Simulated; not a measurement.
**Ladder of methods for the formation enthalpy of wurtzite CdSe**

Reference value: -0.75 eV/atom (measured, 298 K, not corrected to a static lattice; as tabulated in Zhang et al. (2018), doi:10.1038/s41524-018-0065-z).

Question: What do LDA, PBE, PBE-D3(BJ), r²SCAN+rVV10, Hartree–Fock give, and how far is each from the reference?

Answer: 
| level (code) | value (eV/atom) | difference (eV/atom) |
|---|---|---|
| LDA | -0.545 | +0.205 |
| PBE | -0.632 | +0.118 |
| PBE-D3(BJ) | -0.557 | +0.193 |
| r²SCAN+rVV10 | -0.726 | +0.024 |
| Hartree–Fock | -1.227 | -0.477 |

Closest of the ranked levels: r²SCAN+rVV10 (+0.024 eV/atom). Among them Hartree–Fock (-0.477 eV/atom) misses by most. Within 0.3 eV/atom: LDA, PBE, PBE-D3(BJ), r²SCAN+rVV10.

The measured value isn't corrected to a static lattice, so vibrations enter the comparison.  Each level is taken at its own relaxed cell, with hcp Cd and trigonal Se as the elements. Hartree–Fock lacks dispersion, so its selenium chains drift far apart on relaxing (61.7 Å³/atom), and its value is counted from these nearly unbound chains. The program's density-functional and Hartree–Fock values are scalar-relativistic unless marked +SOC, with PAW data made under PBE.

Differences are worked out from the printed values.

The program is a first-principles code.
